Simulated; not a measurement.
PBE against other levels and measurement: zinc-blende CdS (metastable phase)

Programs: an electronic-structure code.

For which of these properties of zinc-blende CdS (metastable phase) does PBE miss the measurement, in which direction and by how much: lattice constant a, cohesive energy, band gap?

PBE is well off the measurement for the lattice constant a (+1.63 %); cohesive energy (-0.31 eV/atom, at least halved by PBEsol, r²SCAN); band gap (-1.33 eV).

| property | PBE | LDA | PBEsol | r²SCAN | reference | PBE less reference |
|---|---|---|---|---|---|---|
| equilibrium lattice constant a (Å) | 5.927 | 5.757 | 5.824 | 5.878 | 5.832* | +1.63 % |
| bulk modulus (GPa) | 53.4 | 68.0 | 61.4 | 60.5 | – | – |
| cohesive energy (eV/atom) | 2.56 | 3.33 | 2.92 | 2.82 | 2.87 | -0.31 eV/atom |
| band gap (eV), at the measured cell, all with SOC | 1.15 (direct) | 0.87 | 1.00 | 1.60 | 2.48 | -1.33 eV |
| zone-centre TO phonon frequency (cm⁻¹) | 216 | 244 | – | 228 | – | – |
| elastic constant C11 (GPa) | 66.6 | 81.7 | 74.4 | 72.8 | – | – |
| elastic constant C44 (GPa) | 25.8 | 27.8 | 26.3 | 25.8 | – | – |
| polycrystal shear modulus (GPa) | 17.5 | 18.6 | 17.6 | 17.1 | – | – |
| formation enthalpy (eV/atom) | -0.658 | -0.634 | -0.636 | – | – | – |

Where no measured value is used, PBE differs from r²SCAN by -11.7 % in the bulk modulus; from r²SCAN by -5.3 % in the zone-centre TO phonon frequency; from r²SCAN by -8.5 % in the elastic constant C11; from r²SCAN by 0.0 % in the elastic constant C44; from r²SCAN by +2.3 % in the Voigt–Reuss–Hill shear modulus; from PBEsol by -0.022 eV/atom in the formation enthalpy.

A star marks values at room or unstated temperature without corrections; heat and zero-point motion as a rule enlarge cells and lower moduli and gaps.

Low-temperature values still hold zero-point motion unless their source removed it.

Called good within 0.10 eV/atom for the cohesive energy (and 5 % of it), 0.10 eV for the band gap (and a fifth of it).

Called well off beyond 0.25 eV/atom for the cohesive energy, 0.43 eV for the band gap (bounds picked here from the quality of each reference); against an uncorrected reference the lattice constant a is called beyond 0.5 % where a correction would as a rule widen the miss, else beyond 3 %.

Free atoms are spin-polarised, in the lowest state found; at levels without +SOC their spin–orbit coupling is left out.

Differences are worked out from the printed values.

The references are measured values: lattice constant a room temperature, cohesive energy corrected to a static lattice, band gap low temperature.

Unless a row names a cell, each level is at its own relaxed cell.

Density-functional gaps are differences of (generalised) Kohn–Sham levels.

The program's density-functional and Hartree–Fock values are scalar-relativistic unless marked +SOC, with PAW data made under PBE.

References as tabulated in arXiv:1206.3780; Albrecht et al. (1997), arXiv:cond-mat/9706128.
